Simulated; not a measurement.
Q: HfO2 in space group P2_1/c (No. 14; Hf on 4e, O on 4e, O on 4e) is relaxed with HSE06 (plane waves, PAW). What lattice parameters of the conventional cell result?

A: a = 5.127 Å, b = 5.175 Å, c = 5.301 Å, β = 99.6°.

Q: Give the free coordinates with the occupied sites.

A: In one choice of origin and axes:

```json
[
 {"atom": "Hf", "site": "4e", "symmetry": "1", "x": "0.2755", "y": "0.4585", "z": "0.2078"},
 {"atom": "O", "site": "4e", "symmetry": "1", "x": "0.0684", "y": "0.1699", "z": "0.3477"},
 {"atom": "O", "site": "4e", "symmetry": "1", "x": "0.5502", "y": "0.2428", "z": "0.0219"}
]
```

Q: Is it a metal or does it have a gap at this level?

A: A gap of 5.72 eV, indirect.

Measured, for comparison: gap (eV) 5.70 [temperature not stated; as given in Kamal Choudhary, Qin Zhang, Andrew C.E. Reid et al., Scientific Data (2018), arXiv:1804.01032] against 5.72 (no spin–orbit coupling). The calculation is for a static lattice.

The HSE06 relaxation kept the symmetry of its start. The run is not spin-polarised. The hybrid was solved on a coarse mesh, the path and, where they were found, the r²SCAN edge points; its band edges are the extreme levels among these. Spin–orbit coupling is left out wherever it is not named.

Potentials: the later of the program's two PAW sets.
